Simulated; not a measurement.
According to PBEsol in a plane-wave PAW code, HfO2 in the monoclinic phase (P2_1/c; Hf on 4e, O on 4e, O on 4e) relaxes to a = 5.096 Å, b = 5.178 Å, c = 5.271 Å, β = 99.6°. Its formation energy from the elements is -3.52 eV/atom, with no fitted shifts.

It is gapped at this level: 3.97 eV (indirect). Gap from PBEsol with spin–orbit coupling: 3.97 eV. The electron mass is 0.97, 0.97, 3.4 mₑ (principal values).

The elastic constants imply a Debye temperature near 463 K. Born charges are Hf +5.15, O -2.60 to -2.55 e.

Measured, for comparison: gap (eV) 5.70 [temperature not stated; as given in Kamal Choudhary, Qin Zhang, Andrew C.E. Reid et al., Scientific Data (2018), arXiv:1804.01032] against 3.97 (3.97 with spin–orbit coupling). The calculation is for a static lattice.

The PBEsol relaxation kept the symmetry of its start. No spin polarisation was allowed. The references are the lowest solids computed at this level, not always the standard phases (solids in place of the gases). Spin–orbit coupling is left out wherever it is not named.

Potentials: the earlier of the program's two PAW sets. The files were generated under PBE; for other functionals the program regenerates the frozen cores, and for LDA and PBEsol the local potential too.
